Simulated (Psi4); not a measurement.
**HF/3-21G run of C3H6S (propylene sulfide)**

Aim: the energy change on altering one bond length of C3H6S (propylene sulfide) at HF/3-21G, from 2 runs. 

Program for the calculation: Psi4 1.11.

1 further run of the same task is left out (set aside as unsound or not needed).

**Measured values to compare with.**

NIST CCCBDB quotes, for the gas: dipole moment 1.95 D.

How close the calculation comes is told below.

## 1. The system as given

C3H6S has 10 atoms, charge 0, and is taken as a singlet. As SMILES, `CC1CS1`. The coordinates come from a PBE0-D4/def2-TZVP relaxation.

Bond lengths: C1–C2 1.500 Å, C2–C3 1.478 Å, C2–S4 1.812 Å, C3–S4 1.804 Å, C1–H5 1.092 Å, C1–H6 1.092 Å, C1–H7 1.095 Å, C2–H8 1.087 Å, C3–H9 1.085 Å, C3–H10 1.084 Å. Some angles: C1–C2–C3 120.3°, C1–C2–S4 118.6°, C3–C2–S4 65.6°, C2–C3–S4 66.2°, C2–S4–C3 48.2°, C1–C2–H8 115.2°, C3–C2–H8 115.5°, S4–C2–H8 112.5°, C2–C1–H5 111.2°, C2–C1–H6 110.6°.

## 2. Energy and gradient at HF/3-21G

The input, c3h6s.json:

```json
{
  "schema_name": "qcschema_input",
  "schema_version": 1,
  "molecule": {
    "schema_name": "qcschema_molecule",
    "schema_version": 2,
    "symbols": ["C", "C", "C", "S", "H", "H", "H", "H", "H", "H"],
    "geometry": [-1.45860401, 1.84337114, 0.29704605, 0.1600787, -0.07636383, -1.01616243, 1.71556896, -1.85998184, 0.46657338, -0.91749983, -3.32448179, -1.12920585, -3.03435214, 2.43168068, -0.89695851, -2.23182324, 1.06633466, 2.04449469, -0.3429286, 3.52401797, 0.75757231, 0.97902931, 0.54221912, -2.79462148, 1.56042245, -1.77452842, 2.50976416, 3.57010839, -2.37228659, -0.23852123],
    "molecular_charge": 0,
    "molecular_multiplicity": 1,
    "fix_symmetry": "c1",
    "fix_com": true,
    "fix_orientation": true
  },
  "driver": "gradient",
  "model": {
    "method": "hf",
    "basis": "3-21G"
  },
  "keywords": {
    "puream": true,
    "e_convergence": 1e-09,
    "d_convergence": 1e-08,
    "scf_type": "pk"
  }
}
```

Launch:

```
$ psi4 --qcschema c3h6s.json -n 1 --memory 2200MB
```

stdout:

```text
Psi4 1.11 release

gradient() will perform analytic gradient computation.

   => Loading Basis Set <=

    Name: 3-21G
    Role: ORBITAL
    Keyword: BASIS

         ---------------------------------------------------------
                                   SCF
                              RHF Reference
                        1 Threads,   2098 MiB Core
         ---------------------------------------------------------

  ==> Geometry <==

    Molecular point group: c1
    Full point group: C1

    Geometry (in Bohr), charge = 0, multiplicity = 1:

       Center              X                  Y                   Z               Mass
    ------------   -----------------  -----------------  -----------------  -----------------
         C           -1.458604010000     1.843371140000     0.297046050000    12.000000000000
         C            0.160078700000    -0.076363830000    -1.016162430000    12.000000000000
         C            1.715568960000    -1.859981840000     0.466573380000    12.000000000000
         S           -0.917499830000    -3.324481790000    -1.129205850000    31.972071174400
         H           -3.034352140000     2.431680680000    -0.896958510000     1.007825032230
         H           -2.231823240000     1.066334660000     2.044494690000     1.007825032230
         H           -0.342928600000     3.524017970000     0.757572310000     1.007825032230
         H            0.979029310000     0.542219120000    -2.794621480000     1.007825032230
         H            1.560422450000    -1.774528420000     2.509764160000     1.007825032230
         H            3.570108390000    -2.372286590000    -0.238521230000     1.007825032230

  Running in c1 symmetry.

  Rotational constants: A =      0.36763  B =      0.11356  C =      0.09616 [cm^-1]
  Rotational constants: A =  11021.30929  B =   3404.53845  C =   2882.77094 [MHz]
  Nuclear repulsion =  161.000948948537257

  Charge       = 0
  Multiplicity = 1
  Electrons    = 40
  Nalpha       = 20
  Nbeta        = 20

  ==> Algorithm <==

  SCF Algorithm Type is PK.
  DIIS enabled.
  MOM disabled.
  Fractional occupation disabled.
  Guess Type is SAD.
  Energy threshold   = 1.00e-09
  Density threshold  = 1.00e-08
  Integral threshold = 1.00e-12

  ==> Primary Basis <==

  Basis Set: 3-21G
    Blend: 3-21G
    Number of shells: 34
    Number of basis functions: 52
    Number of Cartesian functions: 52
    Spherical Harmonics?: true
    Max angular momentum: 1

  ==> Integral Setup <==

  Using in-core PK algorithm.
   Calculation information:
      Number of atoms:                  10
      Number of AO shells:              34
      Number of primitives:             60
      Number of atomic orbitals:        52
      Number of basis functions:        52

      Integral cutoff                 1.00e-12
      Number of threads:                 1

  Performing in-core PK
  Using 1900262 doubles for integral storage.
  We computed 164074 shell quartets total.
  Whereas there are 177310 unique shell quartets.

  ==> DiskJK: Disk-Based J/K Matrices <==

    J tasked:                  Yes
    K tasked:                  Yes
    wK tasked:                  No
    Memory [MiB]:             1573
    Schwarz Cutoff:          1E-12

  Minimum eigenvalue in the overlap matrix is 1.4575586621E-02.
  Reciprocal condition number of the overlap matrix is 3.1053474380E-03.
    Using symmetric orthogonalization.

  ==> Pre-Iterations <==

  SCF Guess: Superposition of Atomic Densities via on-the-fly atomic UHF (no occupation information).

   -------------------------
    Irrep   Nso     Nmo
   -------------------------
     A         52      52
   -------------------------
    Total      52      52
   -------------------------

  ==> Iterations <==

                        Total Energy        Delta E     RMS |[F,P]|

   @RHF iter SAD:  -511.62325282391060   -5.11623e+02   0.00000e+00
   @RHF iter   1:  -511.93091602138907   -3.07663e-01   4.76789e-03 DIIS/ADIIS
   @RHF iter   2:  -511.97107053765967   -4.01545e-02   1.48830e-03 DIIS/ADIIS
   @RHF iter   3:  -511.97438220968615   -3.31167e-03   3.80573e-04 DIIS/ADIIS
   @RHF iter   4:  -511.97470953522122   -3.27326e-04   8.72917e-05 DIIS
   @RHF iter   5:  -511.97472465688168   -1.51217e-05   2.59021e-05 DIIS
   @RHF iter   6:  -511.97472613839744   -1.48152e-06   5.55424e-06 DIIS
   @RHF iter   7:  -511.97472622917394   -9.07765e-08   1.81193e-06 DIIS
   @RHF iter   8:  -511.97472624667574   -1.75018e-08   5.59559e-07 DIIS
   @RHF iter   9:  -511.97472624829896   -1.62322e-09   1.53212e-07 DIIS
   @RHF iter  10:  -511.97472624838417   -8.52083e-11   4.78818e-08 DIIS
   @RHF iter  11:  -511.97472624839384   -9.66338e-12   8.70588e-09 DIIS
  Energy and wave function converged.

  ==> Post-Iterations <==

    Orbital Energies [Eh]
    ---------------------

    Doubly Occupied:

       1A    -91.294825     2A    -11.229961     3A    -11.220424
       4A    -11.176050     5A     -8.895302     6A     -6.570690
       7A     -6.567233     8A     -6.564631     9A     -1.179971
      10A     -0.987852    11A     -0.840012    12A     -0.798377
      13A     -0.677192    14A     -0.611405    15A     -0.581316
      16A     -0.547738    17A     -0.523460    18A     -0.429720
      19A     -0.413866    20A     -0.346188

    Virtual:

      21A      0.173503    22A      0.233264    23A      0.272172
      24A      0.290417    25A      0.308458    26A      0.333982
      27A      0.339536    28A      0.358957    29A      0.426567
      30A      0.470320    31A      0.671807    32A      0.730386
      33A      0.750259    34A      0.769562    35A      0.880059
      36A      0.934587    37A      0.965307    38A      0.986916
      39A      1.071314    40A      1.091895    41A      1.126062
      42A      1.208247    43A      1.261372    44A      1.299773
      45A      1.334206    46A      1.351582    47A      1.369203
      48A      1.400085    49A      1.446206    50A      1.925505
      51A      2.036292    52A      2.295920

    Final Occupation by Irrep:
              A
    DOCC [    20 ]
    NA   [    20 ]
    NB   [    20 ]

  @RHF Final Energy:  -511.97472624839384

   => Energetics <=

    Nuclear Repulsion Energy =            161.0009489485372569
    One-Electron Energy =               -1023.0389192981886026
    Two-Electron Energy =                 350.0632441012575100
    Total Energy =                       -511.9747262483938357

Computation Completed

Properties will be evaluated at   0.000000,   0.000000,   0.000000 [a0]

Properties computed using the SCF density matrix

 Multipole Moments:

 ------------------------------------------------------------------------------------
     Multipole            Electronic (a.u.)      Nuclear  (a.u.)        Total (a.u.)
 ------------------------------------------------------------------------------------

 L = 1.  Multiply by 2.5417464519 to convert [e a0] to [Debye]
 Dipole X            :         12.1708363          -11.6772792            0.4935571
 Dipole Y            :         51.1272729          -50.3321184            0.7951545
 Dipole Z            :         18.4693957          -18.2008217            0.2685740
 Magnitude           :                                                    0.9736536

 ------------------------------------------------------------------------------------

	total time  =          1 seconds =       0.02 minutes

         ------------------------------------------------------------
                                   SCF GRAD
         ------------------------------------------------------------

  ==> Geometry <==

    Molecular point group: c1
    Full point group: C1

    Geometry (in Bohr), charge = 0, multiplicity = 1:

       Center              X                  Y                   Z               Mass
    ------------   -----------------  -----------------  -----------------  -----------------
         C           -1.458604010000     1.843371140000     0.297046050000    12.000000000000
         C            0.160078700000    -0.076363830000    -1.016162430000    12.000000000000
         C            1.715568960000    -1.859981840000     0.466573380000    12.000000000000
         S           -0.917499830000    -3.324481790000    -1.129205850000    31.972071174400
         H           -3.034352140000     2.431680680000    -0.896958510000     1.007825032230
         H           -2.231823240000     1.066334660000     2.044494690000     1.007825032230
         H           -0.342928600000     3.524017970000     0.757572310000     1.007825032230
         H            0.979029310000     0.542219120000    -2.794621480000     1.007825032230
         H            1.560422450000    -1.774528420000     2.509764160000     1.007825032230
         H            3.570108390000    -2.372286590000    -0.238521230000     1.007825032230

  Nuclear repulsion =  161.000948948537257

  ==> Basis Set <==

  Basis Set: 3-21G
    Blend: 3-21G
    Number of shells: 34
    Number of basis functions: 52
    Number of Cartesian functions: 52
    Spherical Harmonics?: true
    Max angular momentum: 1

  ==> DirectJKGrad: Integral-Direct SCF Gradients <==

    Gradient:                    1
    J tasked:                  Yes
    K tasked:                  Yes
    wK tasked:                  No
    Integrals threads:           1
    Schwarz Cutoff:          1E-12

  -Total Gradient:
     Atom            X                  Y                   Z
    ------   -----------------  -----------------  -----------------
       1        0.005656221756    -0.006739323734    -0.007614109177
       2       -0.017725262646    -0.031553819462     0.014974217167
       3       -0.036212250526    -0.013581703846    -0.025836196193
       4        0.039737672459     0.047900941069     0.017696530883
       5       -0.004720287704     0.002231357295    -0.003096457809
       6       -0.001626727716    -0.002857886650     0.005072622839
       7        0.003154515596     0.005121298209     0.001388333789
       8        0.003776859761     0.002041898745    -0.009316318201
       9       -0.001081970905     0.000388270680     0.009780997668
      10        0.009041229931    -0.002951032285    -0.003049620954

	total time  =          0 seconds =       0.00 minutes

    Psi4 run time: 0:00:00.90
```

Wall time 1.8 s (1 thread of AMD EPYC 9R45 (Zen 5), shared host); peak memory 0.19 GiB.

(Part 1 of 2 ends here.)
